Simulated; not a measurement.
# BHO (singlet): wB97M-V, B2PLYP, RKS PBE0 over a scan of the distance B1–O2, cc-pVDZ

Aim: run BHO (singlet) with these functionals over a scan of the distance B1–O2, and hold them against the top wave-function level at the same points.

Program: an electronic-structure code, Gaussian basis. Level of theory: cc-pVDZ, all electrons in the functionals, frozen cores in the correlation of double hybrids and RPA. These are calculated values, not measurements.

To be run: wB97M-V, B2PLYP, RKS PBE0, at 0.970 Å; 1.097 Å; 1.198 Å; 1.321 Å; 1.485 Å; 1.677 Å; 1.876 Å; 2.257 Å; 2.574 Å; 3.311 Å; 4.025 Å (not every functional at every point).

33 further runs of the same task are left out: 6 for a known fault of the program, 18 that didn't finish, 9 set aside as unsound or not needed.

### Step 1. The geometry

The geometry derives from a PBE0/def2-TZVP stationary point (not a proven minimum). One bond is set to the value named and the two fragments are kept rigid.

3 atoms, charge 0, spin multiplicity 1.

Atoms are counted from 1 here; the program's logs count them from 0.

Bond lengths: B1–O2 1.198 Å, B1–H3 1.173 Å. Angles: O2–B1–H3 180.0°.

No dispersion term is added; wB97M-V holds VV10 nonlocal correlation.

The geometry shown and the zero of energy belong to the point 1.198 Å. The yardstick, RCCSDT(Q), and other wave-function levels (R restricted, U unrestricted, valence and pair active spaces) come from earlier runs.

### Step 2. wB97M-V, 0.970 Å

Contents of in.yaml:

```yaml
crystal:
  periodic: [false, false, false]
  atoms:
    - {symbol: B, position_ang: [0.000000, 0.000000, -0.067569]}
    - {symbol: O, position_ang: [0.000000, 0.000000, -1.037569]}
    - {symbol: H, position_ang: [0.000000, 0.000000, 1.105138]}
basis:
  gaussian: {orbitals: cc-pVDZ}
hamiltonian: {xc: {name: wB97M-V}}
output: {orbitals: {seedname: orbitals}}
```

Launch:

```bash
> dft run in.yaml --threads 1 --pin off --events-out ev --progress --plain --max-ram 2393MiB
```

Log (excerpt; [...] marks lines left out):

```text
Functional definition: wB97M-V
  name "wB97M-V"
  cite "Mardirossian & Head-Gordon, J. Chem. Phys. 144, 214110 (2016) doi:10.1063/1.4952647"
  cite "Becke, J. Chem. Phys. 107, 8554 (1997) doi:10.1063/1.475007"
  cite "Vydrov & Van Voorhis, J. Chem. Phys. 133, 244103 (2010) doi:10.1063/1.3521275"
  # Of w^i u^j: cxij and so on, Table III.
[...]
  gx(w, u) = 1 - cx + cx01*u + cx10*w
  gss(w, u) = css00 + css04*u^4 + css10*w + css20*w^2 + css43*w^4*u^3
  gos(w, u) = cos00 + cos10*w + (cos20 + cos21*u)*w^2 + (cos60 + cos61*u)*w^6
[...]
      + integral(e_c_pw_mod_opposite_spin*gos(b97_w_opposite, b97_u_opposite)) + vv10(b, c)
347 factors; their error is unknown
91 factors; integrals over basis functions are off by at most 1.2e-5 eV
[...]
mean field -2735.49704264 eV, -100.5276621306 hartree, gradient 1.9e-6 eV, S^2 0.000000; 0 other end points of the search recorded, 0 dependent functions left out
reference -2735.49707186 eV, -100.5276632042 hartree; 7, 7 occupied and 26, 26 virtual orbitals, 347 factors
Total energy: -2735.49707186 eV, -100.5276632042 hartree
```

Run time: 1.2 s. Hardware: 1 thread of Intel Xeon Platinum 8259CL at 2.50GHz, shared host.

### Step 3. wB97M-V, 1.097 Å

Contents of in.yaml:

```yaml
crystal:
  periodic: [false, false, false]
  atoms:
    - {symbol: B, position_ang: [0.000000, 0.000000, -0.025236]}
    - {symbol: O, position_ang: [0.000000, 0.000000, -1.122236]}
    - {symbol: H, position_ang: [0.000000, 0.000000, 1.147471]}
basis:
  gaussian: {orbitals: cc-pVDZ}
hamiltonian: {xc: {name: wB97M-V}}
output: {forces: true, orbitals: {seedname: orbitals}}
```

The command is unchanged.

Log (excerpt; [...] marks lines left out):

```text
Functional definition: wB97M-V
  name "wB97M-V"
  cite "Mardirossian & Head-Gordon, J. Chem. Phys. 144, 214110 (2016) doi:10.1063/1.4952647"
  cite "Becke, J. Chem. Phys. 107, 8554 (1997) doi:10.1063/1.475007"
  cite "Vydrov & Van Voorhis, J. Chem. Phys. 133, 244103 (2010) doi:10.1063/1.3521275"
  # Of w^i u^j: cxij and so on, Table III.
[...]
  gx(w, u) = 1 - cx + cx01*u + cx10*w
[...]
reference -2739.08089259 eV, -100.6593661868 hartree; 7, 7 occupied and 26, 26 virtual orbitals, 302 factors
Total energy: -2739.08089259 eV, -100.6593661868 hartree
Atom 0 at     0.000000     0.000000    -0.025236 Å, force     0.000000     0.000000    13.672102 eV/Å
Atom 1 at     0.000000     0.000000    -1.122236 Å, force    -0.000000     0.000000   -13.688122 eV/Å
Atom 2 at     0.000000     0.000000     1.147471 Å, force     0.000000     0.000000     0.016020 eV/Å
Dipole moment:     0.000000    -0.000000     0.440540 e Å
```

It took 1.4 s on 1 thread of Intel Xeon Platinum 8259CL at 2.50GHz, shared host.

### Step 4. wB97M-V, 1.198 Å

Contents of in.yaml:

```yaml
crystal:
  periodic: [false, false, false]
  atoms:
    - {symbol: B, position_ang: [0.000000, 0.000000, 0.008418]}
    - {symbol: O, position_ang: [0.000000, 0.000000, -1.189543]}
    - {symbol: H, position_ang: [0.000000, 0.000000, 1.181125]}
basis:
  gaussian: {orbitals: cc-pVDZ}
hamiltonian: {xc: {name: wB97M-V}}
output: {orbitals: {seedname: orbitals}}
```

The command is unchanged.

Log (excerpt; [...] marks lines left out):

```text
Functional definition: wB97M-V
  name "wB97M-V"
  cite "Mardirossian & Head-Gordon, J. Chem. Phys. 144, 214110 (2016) doi:10.1063/1.4952647"
  cite "Becke, J. Chem. Phys. 107, 8554 (1997) doi:10.1063/1.475007"
  cite "Vydrov & Van Voorhis, J. Chem. Phys. 133, 244103 (2010) doi:10.1063/1.3521275"
  # Of w^i u^j: cxij and so on, Table III.
[...]
  gx(w, u) = 1 - cx + cx01*u + cx10*w
[...]
      + integral(e_c_pw_mod_opposite_spin*gos(b97_w_opposite, b97_u_opposite)) + vv10(b, c)
347 factors; their error is unknown
91 factors; integrals over basis functions are off by at most 1.3e-5 eV
[...]
mean field -2739.72272755 eV, -100.6829531869 hartree, gradient 7.9e-6 eV, S^2 0.000000; 0 other end points of the search recorded, 0 dependent functions left out
reference -2739.72275611 eV, -100.6829542362 hartree; 7, 7 occupied and 26, 26 virtual orbitals, 347 factors
Total energy: -2739.72275611 eV, -100.6829542362 hartree
```

Run time: 1.2 s. Hardware: 1 thread of Intel Xeon Platinum 8259CL at 2.50GHz, shared host.

### Step 5. wB97M-V, 1.321 Å

Contents of in.yaml:

```yaml
crystal:
  periodic: [false, false, false]
  atoms:
    - {symbol: B, position_ang: [0.000000, 0.000000, 0.049431]}
    - {symbol: O, position_ang: [0.000000, 0.000000, -1.271569]}
    - {symbol: H, position_ang: [0.000000, 0.000000, 1.222138]}
basis:
  gaussian: {orbitals: cc-pVDZ}
hamiltonian: {xc: {name: wB97M-V}}
output: {forces: true, orbitals: {seedname: orbitals}}
```

Launched as before.

Log (excerpt; [...] marks lines left out):

```text
Functional definition: wB97M-V
  name "wB97M-V"
  cite "Mardirossian & Head-Gordon, J. Chem. Phys. 144, 214110 (2016) doi:10.1063/1.4952647"
  cite "Becke, J. Chem. Phys. 107, 8554 (1997) doi:10.1063/1.475007"
  cite "Vydrov & Van Voorhis, J. Chem. Phys. 133, 244103 (2010) doi:10.1063/1.3521275"
  # Of w^i u^j: cxij and so on, Table III.
[...]
  gx(w, u) = 1 - cx + cx01*u + cx10*w
[...]
reference -2739.20043221 eV, -100.6637591872 hartree; 7, 7 occupied and 26, 26 virtual orbitals, 304 factors
Total energy: -2739.20043221 eV, -100.6637591872 hartree
Atom 0 at     0.000000     0.000000     0.049431 Å, force     0.000000     0.000000    -7.891361 eV/Å
Atom 1 at     0.000000     0.000000    -1.271569 Å, force    -0.000000    -0.000000     7.786622 eV/Å
Atom 2 at     0.000000     0.000000     1.222138 Å, force     0.000000    -0.000000     0.104739 eV/Å
Dipole moment:     0.000000    -0.000000     0.595071 e Å
```

Wall time 2.3 s (1 thread of Intel Xeon Platinum 8259CL at 2.50GHz, shared host).

From 1.198 Å: +50.4 kJ/mol.

### Step 6. wB97M-V, 1.485 Å

Contents of in.yaml:

```yaml
crystal:
  periodic: [false, false, false]
  atoms:
    - {symbol: B, position_ang: [0.000000, 0.000000, 0.104098]}
    - {symbol: O, position_ang: [0.000000, 0.000000, -1.380902]}
    - {symbol: H, position_ang: [0.000000, 0.000000, 1.276805]}
basis:
  gaussian: {orbitals: cc-pVDZ}
hamiltonian: {xc: {name: wB97M-V}}
output: {orbitals: {seedname: orbitals}}
```

Same command.

Log (excerpt; [...] marks lines left out):

```text
Functional definition: wB97M-V
  name "wB97M-V"
  cite "Mardirossian & Head-Gordon, J. Chem. Phys. 144, 214110 (2016) doi:10.1063/1.4952647"
  cite "Becke, J. Chem. Phys. 107, 8554 (1997) doi:10.1063/1.475007"
  cite "Vydrov & Van Voorhis, J. Chem. Phys. 133, 244103 (2010) doi:10.1063/1.3521275"
  # Of w^i u^j: cxij and so on, Table III.
[...]
  gx(w, u) = 1 - cx + cx01*u + cx10*w
[...]
      + integral(e_c_pw_mod_opposite_spin*gos(b97_w_opposite, b97_u_opposite)) + vv10(b, c)
347 factors; their error is unknown
91 factors; integrals over basis functions are off by at most 1.2e-5 eV
[...]
mean field -2737.52611514 eV, -100.6022291697 hartree, gradient 1.7e-5 eV, S^2 0.000000; 0 other end points of the search recorded, 0 dependent functions left out
reference -2737.52614260 eV, -100.6022301786 hartree; 7, 7 occupied and 26, 26 virtual orbitals, 347 factors
Total energy: -2737.52614260 eV, -100.6022301786 hartree
```

It took 1.9 s on 1 thread of Intel Xeon Platinum 8259CL at 2.50GHz, shared host.

From 1.198 Å: +211.9 kJ/mol.

### Step 7. wB97M-V, 1.677 Å

Contents of in.yaml:

```yaml
crystal:
  periodic: [false, false, false]
  atoms:
    - {symbol: B, position_ang: [0.000000, 0.000000, 0.168098]}
    - {symbol: O, position_ang: [0.000000, 0.000000, -1.508902]}
    - {symbol: H, position_ang: [0.000000, 0.000000, 1.340805]}
basis:
  gaussian: {orbitals: cc-pVDZ}
magnetization: {spin_polarized: true, initial_magnetization: 0}
hamiltonian: {xc: {name: wB97M-V}}
output: {orbitals: {seedname: orbitals}}
```

Same command.

Log (excerpt; [...] marks lines left out):

```text
Functional definition: wB97M-V
  name "wB97M-V"
  cite "Mardirossian & Head-Gordon, J. Chem. Phys. 144, 214110 (2016) doi:10.1063/1.4952647"
  cite "Becke, J. Chem. Phys. 107, 8554 (1997) doi:10.1063/1.475007"
  cite "Vydrov & Van Voorhis, J. Chem. Phys. 133, 244103 (2010) doi:10.1063/1.3521275"
  # Of w^i u^j: cxij and so on, Table III.
[...]
  gx(w, u) = 1 - cx + cx01*u + cx10*w
[...]
304 factors; integrals over basis functions are off by at most 7.2e-4 eV
91 factors; integrals over basis functions are off by at most 1.2e-5 eV
[...]
mean field -2735.19681323 eV, -100.5166289031 hartree, gradient 1.6e-5 eV, S^2 0.000000; 1 other end points of the search recorded, 0 dependent functions left out
reference -2735.19683977 eV, -100.5166298787 hartree; 7, 7 occupied and 26, 26 virtual orbitals, 304 factors
Total energy: -2735.19683977 eV, -100.5166298787 hartree
```

Run time: 2 s. Hardware: 1 thread of Intel Xeon Platinum 8259CL at 2.50GHz, shared host.

From the report: ⟨S²⟩ of the determinant 0.000 (pure singlet: 0.00).

From 1.198 Å: +436.7 kJ/mol.

### Step 8. wB97M-V, 1.876 Å

Contents of in.yaml:

```yaml
crystal:
  periodic: [false, false, false]
  atoms:
    - {symbol: B, position_ang: [0.000000, 0.000000, 0.234431]}
    - {symbol: O, position_ang: [0.000000, 0.000000, -1.641569]}
    - {symbol: H, position_ang: [0.000000, 0.000000, 1.407138]}
basis:
  gaussian: {orbitals: cc-pVDZ}
magnetization: {spin_polarized: true, initial_magnetization: 0}
hamiltonian: {xc: {name: wB97M-V}}
output: {orbitals: {seedname: orbitals}}
```

Launched as before.

Log (excerpt; [...] marks lines left out):

```text
Functional definition: wB97M-V
  name "wB97M-V"
  cite "Mardirossian & Head-Gordon, J. Chem. Phys. 144, 214110 (2016) doi:10.1063/1.4952647"
  cite "Becke, J. Chem. Phys. 107, 8554 (1997) doi:10.1063/1.475007"
  cite "Vydrov & Van Voorhis, J. Chem. Phys. 133, 244103 (2010) doi:10.1063/1.3521275"
  # Of w^i u^j: cxij and so on, Table III.
[...]
  gx(w, u) = 1 - cx + cx01*u + cx10*w
[...]
304 factors; integrals over basis functions are off by at most 6.8e-4 eV
91 factors; integrals over basis functions are off by at most 1.2e-5 eV
[...]
mean field -2732.94329636 eV, -100.4338136858 hartree, gradient 4.2e-6 eV, S^2 0.000000; 1 other end points of the search recorded, 0 dependent functions left out
reference -2732.94332256 eV, -100.4338146485 hartree; 7, 7 occupied and 26, 26 virtual orbitals, 304 factors
Total energy: -2732.94332256 eV, -100.4338146485 hartree
```

Wall time 2.1 s (1 thread of Intel Xeon Platinum 8259CL at 2.50GHz, shared host).

From the report: ⟨S²⟩ of the determinant 0.000 (pure singlet: 0.00).

From 1.198 Å: +654.1 kJ/mol.

### Step 9. wB97M-V, 2.257 Å

Contents of in.yaml:

```yaml
crystal:
  periodic: [false, false, false]
  atoms:
    - {symbol: B, position_ang: [0.000000, 0.000000, 0.361431]}
    - {symbol: O, position_ang: [0.000000, 0.000000, -1.895569]}
    - {symbol: H, position_ang: [0.000000, 0.000000, 1.534138]}
basis:
  gaussian: {orbitals: cc-pVDZ}
magnetization: {spin_polarized: true, initial_magnetization: 0}
hamiltonian: {xc: {name: wB97M-V}}
output: {forces: true, orbitals: {seedname: orbitals}}
```

The command is unchanged.

Log:

```text
Functional definition: wB97M-V
  name "wB97M-V"
  cite "Mardirossian & Head-Gordon, J. Chem. Phys. 144, 214110 (2016) doi:10.1063/1.4952647"
  cite "Becke, J. Chem. Phys. 107, 8554 (1997) doi:10.1063/1.475007"
  cite "Vydrov & Van Voorhis, J. Chem. Phys. 133, 244103 (2010) doi:10.1063/1.3521275"
  # Of w^i u^j: cxij and so on, Table III.
  parameter omega = 0.3/bohr
  parameter cx = 0.15
  parameter cx01 = 1.007
  parameter cx10 = 0.259
  parameter css00 = 0.443
  parameter css04 = -1.437
  parameter css10 = -4.535
  parameter css20 = -3.390
  parameter css43 = 4.278
  parameter cos00 = 1.000
  parameter cos10 = 1.358
  parameter cos20 = 2.924
  parameter cos21 = -8.812
  parameter cos60 = -1.390
  parameter cos61 = 9.142
  parameter b = 6.0
  parameter c = 0.01
  gx(w, u) = 1 - cx + cx01*u + cx10*w
  gss(w, u) = css00 + css04*u^4 + css10*w + css20*w^2 + css43*w^4*u^3
  gos(w, u) = cos00 + cos10*w + (cos20 + cos21*u)*w^2 + (cos60 + cos61*u)*w^6
  exchange = spin_sum(e_x_unif_sr(omega)*gx(b97_w, b97_u_x)) + cx*exact_x_sr(omega) + exact_x_lr(omega)
  correlation = spin_sum(e_c_pw_mod_same_spin*gss(b97_w, b97_u_same))
      + integral(e_c_pw_mod_opposite_spin*gos(b97_w_opposite, b97_u_opposite)) + vv10(b, c)
304 factors; integrals over basis functions are off by at most 6.9e-4 eV
91 factors; integrals over basis functions are off by at most 1.9e-5 eV
mean field evaluation 1: about -2712.4077 eV, gradient 5.2e1 eV
mean field evaluation 2: about -2527.5401 eV, gradient 1.2e2 eV
mean field evaluation 4: about -2728.3910 eV, gradient 1.7e1 eV
mean field evaluation 8: about -2729.8609 eV, gradient 3.7e-1 eV
mean field evaluation 16: about -2729.8633 eV, gradient 1.9e-4 eV
mean field evaluation 32: about -2727.2145 eV, gradient 1.5e1 eV
mean field -2730.01986974 eV, -100.3263797392 hartree, gradient 2.5e-5 eV, S^2 0.612341; 5 other end points of the search recorded, 0 dependent functions left out
the calculation of the forces begins
reference -2730.01989751 eV, -100.3263807594 hartree; 7, 7 occupied and 26, 26 virtual orbitals, 304 factors
Total energy: -2730.01989751 eV, -100.3263807594 hartree
Atom 0 at     0.000000     0.000000     0.361431 Å, force    -0.000000    -0.000000    -4.979851 eV/Å
Atom 1 at     0.000000     0.000000    -1.895569 Å, force     0.000000     0.000000     3.815535 eV/Å
Atom 2 at     0.000000     0.000000     1.534138 Å, force    -0.000000     0.000000     1.164316 eV/Å
Dipole moment:    -0.000000     0.000000     0.861315 e Å
```

Run time: 5.5 s. Hardware: 1 thread of Intel Xeon Platinum 8259CL at 2.50GHz, shared host.

From the report: ⟨S²⟩ of the determinant 0.612 (pure singlet: 0.00). The determinant is far from a pure spin state, so its energy mixes those of several spin states (harmless only where they are near-degenerate, as at dissociation).

From 1.198 Å: +936.2 kJ/mol.

### Step 10. wB97M-V, 2.574 Å

Contents of in.yaml:

```yaml
crystal:
  periodic: [false, false, false]
  atoms:
    - {symbol: B, position_ang: [0.000000, 0.000000, 0.467098]}
    - {symbol: O, position_ang: [0.000000, 0.000000, -2.106902]}
    - {symbol: H, position_ang: [0.000000, 0.000000, 1.639805]}
basis:
  gaussian: {orbitals: cc-pVDZ}
magnetization: {spin_polarized: true, initial_magnetization: 0}
hamiltonian: {xc: {name: wB97M-V}}
output: {orbitals: {seedname: orbitals}}
```

The command is unchanged.

Log (excerpt; [...] marks lines left out):

```text
Functional definition: wB97M-V
  name "wB97M-V"
  cite "Mardirossian & Head-Gordon, J. Chem. Phys. 144, 214110 (2016) doi:10.1063/1.4952647"
  cite "Becke, J. Chem. Phys. 107, 8554 (1997) doi:10.1063/1.475007"
  cite "Vydrov & Van Voorhis, J. Chem. Phys. 133, 244103 (2010) doi:10.1063/1.3521275"
  # Of w^i u^j: cxij and so on, Table III.
[...]
  gx(w, u) = 1 - cx + cx01*u + cx10*w
[...]
304 factors; integrals over basis functions are off by at most 6.7e-4 eV
91 factors; integrals over basis functions are off by at most 3.2e-5 eV
[...]
mean field -2729.36123789 eV, -100.3021754649 hartree, gradient 5.9e-6 eV, S^2 0.938990; 8 other end points of the search recorded, 0 dependent functions left out
reference -2729.36126542 eV, -100.3021764767 hartree; 7, 7 occupied and 26, 26 virtual orbitals, 304 factors
Total energy: -2729.36126542 eV, -100.3021764767 hartree
```

Run time: 6 s. Hardware: 1 thread of Intel Xeon Platinum 8259CL at 2.50GHz, shared host.

From the report: ⟨S²⟩ of the determinant 0.939 (pure singlet: 0.00). The determinant is far from a pure spin state, so its energy mixes those of several spin states (harmless only where they are near-degenerate, as at dissociation).

From 1.198 Å: +999.7 kJ/mol.

[end of part 1 of 3]
